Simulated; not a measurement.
Cs (bcc (W type)): measured values beside static-lattice DFT from the program (plane waves, PAW), each functional on its own relaxed cell.

Basis and source of the measured values:
- a, V: static lattice; 0 K; as given in Gábor I. Csonka, John P. Perdew, Adrienn Ruzsinszky et al., Physical Review B (2009), arXiv:0903.4037
- B₀: static lattice; 0 K; corrected for temperature and zero-point phonon effects; as given in H. Levämäki, M. P. J. Punkkinen, K. Kokko et al., Physical Review B (2014), arXiv:1402.3671
- C11, C12, C44: temperature not stated; as given in arXiv:1601.06701

```
quantity     measured    LDA     PBE  PBEsol  r²SCAN  r²SCAN+D4
-----------  --------  -----  ------  ------  ------  ---------
a (Å)           6.039  5.759   6.163   6.012   6.267      6.243
V (Å³/atom)    110.12  95.49  117.04  108.63  123.07     121.66
B₀ (GPa)          2.1      –     1.9     2.0     1.9          –
C11 (GPa)         2.6    2.8       –     2.3     2.2          –
C12 (GPa)         2.2    2.3       –     1.9     1.6          –
C44 (GPa)         1.6    1.9       –     1.6     1.2          –
```

Errors where the measurement is reduced to the static lattice: a: LDA -4.6 %, PBE 2.1 %, PBEsol -0.5 %, r²SCAN 3.8 %, r²SCAN+D4 3.4 %; V: LDA -13.3 %, PBE 6.3 %, PBEsol -1.4 %, r²SCAN 11.8 %, r²SCAN+D4 10.5 %; B₀: PBE -8.2 %, PBEsol -4.2 %, r²SCAN -12.0 %.

Where the basis is not the static lattice, differences also hold thermal and zero-point effects, which the calculations leave out.

Relaxed far from the usual cell of the phase: Cs, bcc (W type) with LDA. All cells were relaxed under the symmetry of their starts (and spin orders); stability against distortions was not tested throughout. Scalar-relativistic: spin–orbit coupling is off unless named, which matters more the heavier the elements.

Potentials: the earlier of the program's two PAW sets. The files were generated under PBE; for other functionals the program regenerates the frozen cores, and for LDA and PBEsol the local potential too.

The program is a plane-wave DFT code.
